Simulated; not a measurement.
# AlH₃Cl (doublet): wB97M-V, B2PLYP, RPA-PBE over a scan of the distance Al1–H4 along a hydrogen transfer, cc-pVDZ

How well do these functionals follow the top wave-function level for AlH₃Cl (doublet) over a scan of the distance Al1–H4 along a hydrogen transfer?

The runs use an electronic-structure code, Gaussian basis; cc-pVDZ, all electrons in the functionals, frozen cores in the correlation of double hybrids and RPA.

Plan: wB97M-V, B2PLYP, RPA-PBE, at 1.475 Å; 1.586 Å; 1.644 Å; 1.702 Å; 1.761 Å; 1.819 Å; 1.877 Å; 1.936 Å; 1.994 Å.

13 further runs of the same task are left out: 9 for a known fault of the program, 4 that didn't finish.

### Step 1. What is computed

The geometry derives from fragments relaxed apart (PBE0/def2-TZVP) and kept rigid, so it is no stationary point. A hydrogen atom is moved between rigid fragments.

5 atoms, charge 0, spin multiplicity 2.

Atoms are counted from 1 here; the program's logs count them from 0.

Bond lengths: Al1–H2 1.586 Å, Al1–H3 1.586 Å, Al1–H4 1.586 Å. Angles: H2–Al1–H3 120.0°, H2–Al1–H4 120.0°, H3–Al1–H4 120.0°.

Coordinates:

```xyz
5

Al   -1.8111    0.0000    0.0000
H    -2.6041    1.3734    0.0000
H    -2.6041   -1.3734    0.0000
H    -0.2253    0.0000    0.0000
Cl    1.5329    0.0000    0.0000
```

No dispersion term is added; wB97M-V holds VV10 nonlocal correlation.

The geometry shown and the zero of energy belong to the point 1.586 Å. The yardstick, UCCSDT(Q), and other wave-function levels (R restricted, U unrestricted, valence and pair active spaces) come from earlier runs.

### Step 2. wB97M-V, 1.475 Å

in.yaml reads:

```yaml
crystal:
  periodic: [false, false, false]
  atoms:
    - {symbol: Al, position_ang: [-1.809442, 0.000000, 0.000000]}
    - {symbol: H, position_ang: [-2.602366, 1.373384, 0.000000]}
    - {symbol: H, position_ang: [-2.602366, -1.373384, 0.000000]}
    - {symbol: H, position_ang: [-0.334442, 0.000000, 0.000000]}
    - {symbol: Cl, position_ang: [1.534558, 0.000000, 0.000000]}
basis:
  gaussian: {orbitals: cc-pVDZ}
magnetization: {spin_polarized: true, initial_magnetization: 1}
hamiltonian: {xc: {name: wB97M-V}}
output: {forces: true, orbitals: {seedname: orbitals}}
```

The run is started by

```sh
$ dft run in.yaml --threads 1 --pin off --events-out ev --progress --plain --max-ram 2393MiB
```

The program printed:

```text
Functional definition: wB97M-V
  name "wB97M-V"
  cite "Mardirossian & Head-Gordon, J. Chem. Phys. 144, 214110 (2016) doi:10.1063/1.4952647"
  cite "Becke, J. Chem. Phys. 107, 8554 (1997) doi:10.1063/1.475007"
  cite "Vydrov & Van Voorhis, J. Chem. Phys. 133, 244103 (2010) doi:10.1063/1.3521275"
  # Of w^i u^j: cxij and so on, Table III.
  parameter omega = 0.3/bohr
  parameter cx = 0.15
  parameter cx01 = 1.007
  parameter cx10 = 0.259
  parameter css00 = 0.443
  parameter css04 = -1.437
  parameter css10 = -4.535
  parameter css20 = -3.390
  parameter css43 = 4.278
  parameter cos00 = 1.000
  parameter cos10 = 1.358
  parameter cos20 = 2.924
  parameter cos21 = -8.812
  parameter cos60 = -1.390
  parameter cos61 = 9.142
  parameter b = 6.0
  parameter c = 0.01
  gx(w, u) = 1 - cx + cx01*u + cx10*w
  gss(w, u) = css00 + css04*u^4 + css10*w + css20*w^2 + css43*w^4*u^3
  gos(w, u) = cos00 + cos10*w + (cos20 + cos21*u)*w^2 + (cos60 + cos61*u)*w^6
  exchange = spin_sum(e_x_unif_sr(omega)*gx(b97_w, b97_u_x)) + cx*exact_x_sr(omega) + exact_x_lr(omega)
  correlation = spin_sum(e_c_pw_mod_same_spin*gss(b97_w, b97_u_same))
      + integral(e_c_pw_mod_opposite_spin*gos(b97_w_opposite, b97_u_opposite)) + vv10(b, c)
504 factors; integrals over basis functions are off by at most 2.1e-3 eV
166 factors; integrals over basis functions are off by at most 2.8e-5 eV
mean field evaluation 1: about -19163.4302 eV, gradient 9.8e0 eV
mean field evaluation 2: about -19164.1715 eV, gradient 7.0e0 eV
mean field evaluation 4: about -19164.4874 eV, gradient 4.9e-1 eV
mean field evaluation 8: about -19164.5149 eV, gradient 4.1e-2 eV
mean field evaluation 16: about -19164.5150 eV, gradient 2.7e-5 eV
mean field -19164.51497515 eV, -704.2829351619 hartree, gradient 2.7e-5 eV, S^2 0.752564; 2 other end points of the search recorded, 0 dependent functions left out
the calculation of the forces begins
reference -19164.51502029 eV, -704.2829368208 hartree; 17, 16 occupied and 34, 35 virtual orbitals, 504 factors
Total energy: -19164.51502029 eV, -704.2829368208 hartree
Atom 0 at    -1.809442     0.000000     0.000000 Å, force    -2.757017     0.000000     0.000000 eV/Å
Atom 1 at    -2.602366     1.373384     0.000000 Å, force     0.132970     0.006244     0.000000 eV/Å
Atom 2 at    -2.602366    -1.373384     0.000000 Å, force     0.132970    -0.006244    -0.000000 eV/Å
Atom 3 at    -0.334442     0.000000     0.000000 Å, force     2.658890     0.000000    -0.000000 eV/Å
Atom 4 at     1.534558     0.000000     0.000000 Å, force    -0.167813    -0.000000     0.000000 eV/Å
Dipole moment:    -0.473384     0.000000    -0.000000 e Å
```

Wall time 11 s (1 thread of Arm Neoverse V1, shared host).

From the report: ⟨S²⟩ of the determinant 0.753 (pure doublet: 0.75).

### Step 3. wB97M-V, 1.586 Å

in.yaml reads:

```yaml
crystal:
  periodic: [false, false, false]
  atoms:
    - {symbol: Al, position_ang: [-1.811149, 0.000000, 0.000000]}
    - {symbol: H, position_ang: [-2.604073, 1.373384, 0.000000]}
    - {symbol: H, position_ang: [-2.604073, -1.373384, 0.000000]}
    - {symbol: H, position_ang: [-0.225302, 0.000000, 0.000000]}
    - {symbol: Cl, position_ang: [1.532851, 0.000000, 0.000000]}
basis:
  gaussian: {orbitals: cc-pVDZ}
magnetization: {spin_polarized: true, initial_magnetization: 1}
hamiltonian: {xc: {name: wB97M-V}}
output: {orbitals: {seedname: orbitals}}
```

Launched as before.

The program printed, shortened:

```text
Functional definition: wB97M-V
  name "wB97M-V"
  cite "Mardirossian & Head-Gordon, J. Chem. Phys. 144, 214110 (2016) doi:10.1063/1.4952647"
  cite "Becke, J. Chem. Phys. 107, 8554 (1997) doi:10.1063/1.475007"
  cite "Vydrov & Van Voorhis, J. Chem. Phys. 133, 244103 (2010) doi:10.1063/1.3521275"
  # Of w^i u^j: cxij and so on, Table III.
[...]
  gx(w, u) = 1 - cx + cx01*u + cx10*w
[...]
506 factors; integrals over basis functions are off by at most 1.6e-3 eV
166 factors; integrals over basis functions are off by at most 2.7e-5 eV
[...]
mean field -19164.72573559 eV, -704.2906804654 hartree, gradient 2.2e-5 eV, S^2 0.753114; 0 other end points of the search recorded, 0 dependent functions left out
reference -19164.72578073 eV, -704.2906821240 hartree; 17, 16 occupied and 34, 35 virtual orbitals, 506 factors
Total energy: -19164.72578073 eV, -704.2906821240 hartree
```

Wall time 8.5 s (1 thread of Arm Neoverse V1, shared host).

From the report: ⟨S²⟩ of the determinant 0.753 (pure doublet: 0.75).

### Step 4. wB97M-V, 1.644 Å

in.yaml reads:

```yaml
crystal:
  periodic: [false, false, false]
  atoms:
    - {symbol: Al, position_ang: [-1.812044, 0.000000, 0.000000]}
    - {symbol: H, position_ang: [-2.604968, 1.373384, 0.000000]}
    - {symbol: H, position_ang: [-2.604968, -1.373384, 0.000000]}
    - {symbol: H, position_ang: [-0.168044, 0.000000, 0.000000]}
    - {symbol: Cl, position_ang: [1.531956, 0.000000, 0.000000]}
basis:
  gaussian: {orbitals: cc-pVDZ}
magnetization: {spin_polarized: true, initial_magnetization: 1}
hamiltonian: {xc: {name: wB97M-V}}
output: {orbitals: {seedname: orbitals}}
```

The command is unchanged.

The program printed, shortened:

```text
Functional definition: wB97M-V
  name "wB97M-V"
  cite "Mardirossian & Head-Gordon, J. Chem. Phys. 144, 214110 (2016) doi:10.1063/1.4952647"
  cite "Becke, J. Chem. Phys. 107, 8554 (1997) doi:10.1063/1.475007"
  cite "Vydrov & Van Voorhis, J. Chem. Phys. 133, 244103 (2010) doi:10.1063/1.3521275"
  # Of w^i u^j: cxij and so on, Table III.
[...]
  gx(w, u) = 1 - cx + cx01*u + cx10*w
[...]
506 factors; integrals over basis functions are off by at most 1.3e-3 eV
166 factors; integrals over basis functions are off by at most 2.6e-5 eV
[...]
mean field -19164.78912617 eV, -704.2930100263 hartree, gradient 1.9e-5 eV, S^2 0.753360; 0 other end points of the search recorded, 0 dependent functions left out
reference -19164.78917128 eV, -704.2930116839 hartree; 17, 16 occupied and 34, 35 virtual orbitals, 506 factors
Total energy: -19164.78917128 eV, -704.2930116839 hartree
```

Wall time 8.5 s (1 thread of Arm Neoverse V1, shared host).

From the report: ⟨S²⟩ of the determinant 0.753 (pure doublet: 0.75).

From 1.586 Å: -1.5 kcal/mol.

### Step 5. wB97M-V, 1.702 Å

in.yaml reads:

```yaml
crystal:
  periodic: [false, false, false]
  atoms:
    - {symbol: Al, position_ang: [-1.812937, 0.000000, 0.000000]}
    - {symbol: H, position_ang: [-2.605861, 1.373384, 0.000000]}
    - {symbol: H, position_ang: [-2.605861, -1.373384, 0.000000]}
    - {symbol: H, position_ang: [-0.110937, 0.000000, 0.000000]}
    - {symbol: Cl, position_ang: [1.531063, 0.000000, 0.000000]}
basis:
  gaussian: {orbitals: cc-pVDZ}
magnetization: {spin_polarized: true, initial_magnetization: 1}
hamiltonian: {xc: {name: wB97M-V}}
output: {orbitals: {seedname: orbitals}}
```

Same command.

The program printed, shortened:

```text
Functional definition: wB97M-V
  name "wB97M-V"
  cite "Mardirossian & Head-Gordon, J. Chem. Phys. 144, 214110 (2016) doi:10.1063/1.4952647"
  cite "Becke, J. Chem. Phys. 107, 8554 (1997) doi:10.1063/1.475007"
  cite "Vydrov & Van Voorhis, J. Chem. Phys. 133, 244103 (2010) doi:10.1063/1.3521275"
  # Of w^i u^j: cxij and so on, Table III.
[...]
  gx(w, u) = 1 - cx + cx01*u + cx10*w
[...]
506 factors; integrals over basis functions are off by at most 1.1e-3 eV
166 factors; integrals over basis functions are off by at most 2.5e-5 eV
[...]
mean field -19164.83576407 eV, -704.2947239372 hartree, gradient 8.3e-5 eV, S^2 0.753477; 0 other end points of the search recorded, 0 dependent functions left out
reference -19164.83580913 eV, -704.2947255933 hartree; 17, 16 occupied and 34, 35 virtual orbitals, 506 factors
Total energy: -19164.83580913 eV, -704.2947255933 hartree
```

Wall time 8.5 s (1 thread of Arm Neoverse V1, shared host).

From the report: ⟨S²⟩ of the determinant 0.753 (pure doublet: 0.75).

From 1.586 Å: -2.5 kcal/mol.

### Step 6. wB97M-V, 1.761 Å

in.yaml reads:

```yaml
crystal:
  periodic: [false, false, false]
  atoms:
    - {symbol: Al, position_ang: [-1.813846, 0.000000, 0.000000]}
    - {symbol: H, position_ang: [-2.606770, 1.373384, 0.000000]}
    - {symbol: H, position_ang: [-2.606770, -1.373384, 0.000000]}
    - {symbol: H, position_ang: [-0.052846, 0.000000, 0.000000]}
    - {symbol: Cl, position_ang: [1.530154, 0.000000, 0.000000]}
basis:
  gaussian: {orbitals: cc-pVDZ}
magnetization: {spin_polarized: true, initial_magnetization: 1}
hamiltonian: {xc: {name: wB97M-V}}
output: {forces: true, orbitals: {seedname: orbitals}}
```

The command is unchanged.

The program printed:

```text
Functional definition: wB97M-V
  name "wB97M-V"
  cite "Mardirossian & Head-Gordon, J. Chem. Phys. 144, 214110 (2016) doi:10.1063/1.4952647"
  cite "Becke, J. Chem. Phys. 107, 8554 (1997) doi:10.1063/1.475007"
  cite "Vydrov & Van Voorhis, J. Chem. Phys. 133, 244103 (2010) doi:10.1063/1.3521275"
  # Of w^i u^j: cxij and so on, Table III.
  parameter omega = 0.3/bohr
  parameter cx = 0.15
  parameter cx01 = 1.007
  parameter cx10 = 0.259
  parameter css00 = 0.443
  parameter css04 = -1.437
  parameter css10 = -4.535
  parameter css20 = -3.390
  parameter css43 = 4.278
  parameter cos00 = 1.000
  parameter cos10 = 1.358
  parameter cos20 = 2.924
  parameter cos21 = -8.812
  parameter cos60 = -1.390
  parameter cos61 = 9.142
  parameter b = 6.0
  parameter c = 0.01
  gx(w, u) = 1 - cx + cx01*u + cx10*w
  gss(w, u) = css00 + css04*u^4 + css10*w + css20*w^2 + css43*w^4*u^3
  gos(w, u) = cos00 + cos10*w + (cos20 + cos21*u)*w^2 + (cos60 + cos61*u)*w^6
  exchange = spin_sum(e_x_unif_sr(omega)*gx(b97_w, b97_u_x)) + cx*exact_x_sr(omega) + exact_x_lr(omega)
  correlation = spin_sum(e_c_pw_mod_same_spin*gss(b97_w, b97_u_same))
      + integral(e_c_pw_mod_opposite_spin*gos(b97_w_opposite, b97_u_opposite)) + vv10(b, c)
506 factors; integrals over basis functions are off by at most 1.0e-3 eV
166 factors; integrals over basis functions are off by at most 2.4e-5 eV
mean field evaluation 1: about -19163.9936 eV, gradient 9.9e0 eV
mean field evaluation 2: about -19164.5933 eV, gradient 6.6e0 eV
mean field evaluation 4: about -19164.8519 eV, gradient 3.0e-1 eV
mean field evaluation 8: about -19164.8755 eV, gradient 5.2e-2 eV
mean field evaluation 16: about -19164.8756 eV, gradient 8.6e-5 eV
mean field -19164.87559321 eV, -704.2961876311 hartree, gradient 8.6e-5 eV, S^2 0.753392; 0 other end points of the search recorded, 0 dependent functions left out
the calculation of the forces begins
reference -19164.87563821 eV, -704.2961892849 hartree; 17, 16 occupied and 34, 35 virtual orbitals, 506 factors
Total energy: -19164.87563821 eV, -704.2961892849 hartree
Atom 0 at    -1.813846     0.000000     0.000000 Å, force    -0.473887    -0.000000     0.000000 eV/Å
Atom 1 at    -2.606770     1.373384     0.000000 Å, force     0.139395     0.054074     0.000000 eV/Å
Atom 2 at    -2.606770    -1.373384     0.000000 Å, force     0.139395    -0.054074     0.000000 eV/Å
Atom 3 at    -0.052846     0.000000     0.000000 Å, force     0.648916    -0.000000    -0.000000 eV/Å
Atom 4 at     1.530154     0.000000     0.000000 Å, force    -0.453819     0.000000     0.000000 eV/Å
Dipole moment:    -0.609343     0.000000    -0.000000 e Å
```

It took 11 s on 1 thread of Arm Neoverse V1, shared host.

From the report: ⟨S²⟩ of the determinant 0.753 (pure doublet: 0.75).

From 1.586 Å: -3.5 kcal/mol.

### Step 7. wB97M-V, 1.819 Å

in.yaml reads:

```yaml
crystal:
  periodic: [false, false, false]
  atoms:
    - {symbol: Al, position_ang: [-1.814739, 0.000000, 0.000000]}
    - {symbol: H, position_ang: [-2.607663, 1.373384, 0.000000]}
    - {symbol: H, position_ang: [-2.607663, -1.373384, 0.000000]}
    - {symbol: H, position_ang: [0.004261, 0.000000, 0.000000]}
    - {symbol: Cl, position_ang: [1.529261, 0.000000, 0.000000]}
basis:
  gaussian: {orbitals: cc-pVDZ}
magnetization: {spin_polarized: true, initial_magnetization: 1}
hamiltonian: {xc: {name: wB97M-V}}
output: {forces: true, orbitals: {seedname: orbitals}}
```

Same command.

The program printed:

```text
Functional definition: wB97M-V
  name "wB97M-V"
  cite "Mardirossian & Head-Gordon, J. Chem. Phys. 144, 214110 (2016) doi:10.1063/1.4952647"
  cite "Becke, J. Chem. Phys. 107, 8554 (1997) doi:10.1063/1.475007"
  cite "Vydrov & Van Voorhis, J. Chem. Phys. 133, 244103 (2010) doi:10.1063/1.3521275"
  # Of w^i u^j: cxij and so on, Table III.
  parameter omega = 0.3/bohr
  parameter cx = 0.15
  parameter cx01 = 1.007
  parameter cx10 = 0.259
  parameter css00 = 0.443
  parameter css04 = -1.437
  parameter css10 = -4.535
  parameter css20 = -3.390
  parameter css43 = 4.278
  parameter cos00 = 1.000
  parameter cos10 = 1.358
  parameter cos20 = 2.924
  parameter cos21 = -8.812
  parameter cos60 = -1.390
  parameter cos61 = 9.142
  parameter b = 6.0
  parameter c = 0.01
  gx(w, u) = 1 - cx + cx01*u + cx10*w
  gss(w, u) = css00 + css04*u^4 + css10*w + css20*w^2 + css43*w^4*u^3
  gos(w, u) = cos00 + cos10*w + (cos20 + cos21*u)*w^2 + (cos60 + cos61*u)*w^6
  exchange = spin_sum(e_x_unif_sr(omega)*gx(b97_w, b97_u_x)) + cx*exact_x_sr(omega) + exact_x_lr(omega)
  correlation = spin_sum(e_c_pw_mod_same_spin*gss(b97_w, b97_u_same))
      + integral(e_c_pw_mod_opposite_spin*gos(b97_w_opposite, b97_u_opposite)) + vv10(b, c)
504 factors; integrals over basis functions are off by at most 1.6e-3 eV
166 factors; integrals over basis functions are off by at most 2.3e-5 eV
mean field evaluation 1: about -19164.0753 eV, gradient 9.8e0 eV
mean field evaluation 2: about -19164.6540 eV, gradient 6.4e0 eV
mean field evaluation 4: about -19164.8784 eV, gradient 7.2e-1 eV
mean field evaluation 8: about -19164.9125 eV, gradient 9.1e-2 eV
mean field evaluation 16: about -19164.9128 eV, gradient 9.7e-5 eV
mean field -19164.91278682 eV, -704.2975544711 hartree, gradient 1.6e-5 eV, S^2 0.753095; 0 other end points of the search recorded, 0 dependent functions left out
the calculation of the forces begins
reference -19164.91283173 eV, -704.2975561217 hartree; 17, 16 occupied and 34, 35 virtual orbitals, 504 factors
Total energy: -19164.91283173 eV, -704.2975561217 hartree
Atom 0 at    -1.814739     0.000000     0.000000 Å, force    -0.416727    -0.000000     0.000000 eV/Å
Atom 1 at    -2.607663     1.373384     0.000000 Å, force     0.112033     0.073019     0.000000 eV/Å
Atom 2 at    -2.607663    -1.373384     0.000000 Å, force     0.112033    -0.073019     0.000000 eV/Å
Atom 3 at     0.004261     0.000000     0.000000 Å, force     0.634387    -0.000000    -0.000000 eV/Å
Atom 4 at     1.529261     0.000000     0.000000 Å, force    -0.441727     0.000000     0.000000 eV/Å
Dipole moment:    -0.582575     0.000000     0.000000 e Å
```

Run time: 11 s. Hardware: 1 thread of Arm Neoverse V1, shared host.

From the report: ⟨S²⟩ of the determinant 0.753 (pure doublet: 0.75).

From 1.586 Å: -4.3 kcal/mol.

### Step 8. wB97M-V, 1.877 Å

in.yaml reads:

```yaml
crystal:
  periodic: [false, false, false]
  atoms:
    - {symbol: Al, position_ang: [-1.815632, 0.000000, 0.000000]}
    - {symbol: H, position_ang: [-2.608556, 1.373384, 0.000000]}
    - {symbol: H, position_ang: [-2.608556, -1.373384, 0.000000]}
    - {symbol: H, position_ang: [0.061368, 0.000000, 0.000000]}
    - {symbol: Cl, position_ang: [1.528368, 0.000000, 0.000000]}
basis:
  gaussian: {orbitals: cc-pVDZ}
magnetization: {spin_polarized: true, initial_magnetization: 1}
hamiltonian: {xc: {name: wB97M-V}}
output: {orbitals: {seedname: orbitals}}
```

The command is unchanged.

The program printed, shortened:

```text
Functional definition: wB97M-V
  name "wB97M-V"
  cite "Mardirossian & Head-Gordon, J. Chem. Phys. 144, 214110 (2016) doi:10.1063/1.4952647"
  cite "Becke, J. Chem. Phys. 107, 8554 (1997) doi:10.1063/1.475007"
  cite "Vydrov & Van Voorhis, J. Chem. Phys. 133, 244103 (2010) doi:10.1063/1.3521275"
  # Of w^i u^j: cxij and so on, Table III.
[...]
  gx(w, u) = 1 - cx + cx01*u + cx10*w
[...]
504 factors; integrals over basis functions are off by at most 1.3e-3 eV
166 factors; integrals over basis functions are off by at most 2.2e-5 eV
[...]
mean field -19164.94811824 eV, -704.2988528769 hartree, gradient 1.9e-5 eV, S^2 0.752655; 0 other end points of the search recorded, 0 dependent functions left out
reference -19164.94816304 eV, -704.2988545234 hartree; 17, 16 occupied and 34, 35 virtual orbitals, 504 factors
Total energy: -19164.94816304 eV, -704.2988545234 hartree
```

Run time: 9 s. Hardware: 1 thread of Arm Neoverse V1, shared host.

From the report: ⟨S²⟩ of the determinant 0.753 (pure doublet: 0.75).

From 1.586 Å: -5.1 kcal/mol.

### Step 9. wB97M-V, 1.936 Å

in.yaml reads:

```yaml
crystal:
  periodic: [false, false, false]
  atoms:
    - {symbol: Al, position_ang: [-1.816541, 0.000000, 0.000000]}
    - {symbol: H, position_ang: [-2.609464, 1.373384, 0.000000]}
    - {symbol: H, position_ang: [-2.609464, -1.373384, 0.000000]}
    - {symbol: H, position_ang: [0.119459, 0.000000, 0.000000]}
    - {symbol: Cl, position_ang: [1.527459, 0.000000, 0.000000]}
basis:
  gaussian: {orbitals: cc-pVDZ}
magnetization: {spin_polarized: true, initial_magnetization: 1}
hamiltonian: {xc: {name: wB97M-V}}
output: {forces: true, orbitals: {seedname: orbitals}}
```

The command is unchanged.

The program printed:

```text
Functional definition: wB97M-V
  name "wB97M-V"
  cite "Mardirossian & Head-Gordon, J. Chem. Phys. 144, 214110 (2016) doi:10.1063/1.4952647"
  cite "Becke, J. Chem. Phys. 107, 8554 (1997) doi:10.1063/1.475007"
  cite "Vydrov & Van Voorhis, J. Chem. Phys. 133, 244103 (2010) doi:10.1063/1.3521275"
  # Of w^i u^j: cxij and so on, Table III.
  parameter omega = 0.3/bohr
  parameter cx = 0.15
  parameter cx01 = 1.007
  parameter cx10 = 0.259
  parameter css00 = 0.443
  parameter css04 = -1.437
  parameter css10 = -4.535
  parameter css20 = -3.390
  parameter css43 = 4.278
  parameter cos00 = 1.000
  parameter cos10 = 1.358
  parameter cos20 = 2.924
  parameter cos21 = -8.812
  parameter cos60 = -1.390
  parameter cos61 = 9.142
  parameter b = 6.0
  parameter c = 0.01
  gx(w, u) = 1 - cx + cx01*u + cx10*w
  gss(w, u) = css00 + css04*u^4 + css10*w + css20*w^2 + css43*w^4*u^3
  gos(w, u) = cos00 + cos10*w + (cos20 + cos21*u)*w^2 + (cos60 + cos61*u)*w^6
  exchange = spin_sum(e_x_unif_sr(omega)*gx(b97_w, b97_u_x)) + cx*exact_x_sr(omega) + exact_x_lr(omega)
  correlation = spin_sum(e_c_pw_mod_same_spin*gss(b97_w, b97_u_same))
      + integral(e_c_pw_mod_opposite_spin*gos(b97_w_opposite, b97_u_opposite)) + vv10(b, c)
504 factors; integrals over basis functions are off by at most 1.3e-3 eV
166 factors; integrals over basis functions are off by at most 2.1e-5 eV
mean field evaluation 1: about -19164.2151 eV, gradient 9.5e0 eV
mean field evaluation 2: about -19164.7662 eV, gradient 5.6e0 eV
mean field evaluation 4: about -19164.9407 eV, gradient 7.1e-1 eV
mean field evaluation 8: about -19164.9747 eV, gradient 6.3e-2 eV
mean field evaluation 16: about -19164.9749 eV, gradient 8.6e-5 eV
mean field -19164.97485103 eV, -704.2998352887 hartree, gradient 8.6e-5 eV, S^2 0.752181; 0 other end points of the search recorded, 0 dependent functions left out
the calculation of the forces begins
reference -19164.97489570 eV, -704.2998369306 hartree; 17, 16 occupied and 34, 35 virtual orbitals, 504 factors
Total energy: -19164.97489570 eV, -704.2998369306 hartree
Atom 0 at    -1.816541     0.000000     0.000000 Å, force    -0.458597    -0.000000     0.000000 eV/Å
Atom 1 at    -2.609464     1.373384     0.000000 Å, force     0.036556     0.113781     0.000000 eV/Å
Atom 2 at    -2.609464    -1.373384     0.000000 Å, force     0.036556    -0.113781     0.000000 eV/Å
Atom 3 at     0.119459     0.000000     0.000000 Å, force     0.296936    -0.000000    -0.000000 eV/Å
Atom 4 at     1.527459     0.000000     0.000000 Å, force     0.088548     0.000000     0.000000 eV/Å
Dipole moment:    -0.475703     0.000000    -0.000000 e Å
```

Run time: 11 s. Hardware: 1 thread of Arm Neoverse V1, shared host.

From the report: ⟨S²⟩ of the determinant 0.752 (pure doublet: 0.75).

From 1.586 Å: -5.7 kcal/mol.

(Part 1 of 3 ends here.)
